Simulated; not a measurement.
Question: HfO2 in space group P2_1/c (No. 14; Hf on 4e, O on 4e, O on 4e) is relaxed with the unnamed program at the PBEsol level (PAW). What lattice parameters of the conventional cell result?

Answer: a = 5.096 Å, b = 5.178 Å, c = 5.271 Å, β = 99.6°.

Question: Give the free coordinates with the occupied sites.

Answer: In one choice of origin and axes:

| atom | site | symmetry | x | y | z |
|---|---|---|---|---|---|
| Hf | 4e | 1 | 0.2771 | 0.0430 | 0.2082 |
| O | 4e | 1 | 0.5529 | 0.2582 | 0.0200 |
| O | 4e | 1 | 0.0713 | 0.3374 | 0.3408 |

Question: Is it a metal or does it have a gap at this level?

Answer: A gap of 3.97 eV, indirect.

Measured, for comparison: gap (eV) 5.70 [temperature not stated; as given in Kamal Choudhary, Qin Zhang, Andrew C.E. Reid et al., Scientific Data (2018), arXiv:1804.01032] against 3.97 (3.97 with spin–orbit coupling). The calculation is for a static lattice.

Symmetry was held in the PBEsol relaxation. No spin polarisation was allowed. Scalar-relativistic: spin–orbit coupling is off unless named, which matters more the heavier the elements.

Potentials: the earlier of the program's two PAW sets. The files were generated under PBE; for other functionals the program regenerates the frozen cores, and for LDA and PBEsol the local potential too.
